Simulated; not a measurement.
InN:
```xyz
4
Lattice="3.5806 0.0000 0.0000 -1.7903 3.1009 0.0000 0.0000 0.0000 5.7878" Properties=species:S:1:pos:R:3 pbc="T T T"
In     1.7903     1.0336     0.0114
In     0.0000     2.0672     2.9053
N      1.7903     1.0336     3.6072
N      0.0000     2.0672     0.7133
```

Relaxed with PBE. Special points in fractions of this cell's reciprocal vectors: Γ (0.000, 0.000, 0.000); M (0.500, 0.000, 0.000); K (0.333, 0.333, 0.000); A (0.000, 0.000, 0.500); L (0.500, 0.000, 0.500); H (0.333, 0.333, 0.500).

Q: List the band energies nearest the Fermi level at these points for DFT-PBE with spin–orbit coupling with PAW potentials.

A: In eV from the Fermi level; about four levels below and three above (degenerate sets whole), none deeper than 8.9 eV; points with the same levels are listed once.

| k | below | above |
|---|---|---|
| Γ | -0.01 -0.01 -0.01 -0.01 | 2.64 2.64 6.74 6.74 |
| M | -1.62 -1.62 -0.84 -0.84 | 3.67 3.67 4.39 4.39 |
| K | -2.24 -2.24 -2.19 -2.03 -2.03 | 4.91 4.91 5.51 |
| A | -0.42 -0.42 -0.42 -0.42 | 2.23 2.23 2.23 2.23 |
| L | -1.47 -1.47 -1.47 -1.47 | 3.33 3.33 3.33 3.33 |
| H | -1.20 -1.20 -1.19 -1.19 | 4.98 4.98 5.06 5.06 |

Space group P6_3mc (wurtzite). Symmetry was held in the PBE relaxation; of distortions, only those at the zone centre were tested. The measured gap is 0.77 eV (E0, Γ; static lattice; as given in arXiv:2302.06325), which this level misses. The Fermi level of a semimetal is unsure by some 0.05 eV on such meshes.

Potentials: the later of the program's two PAW sets.
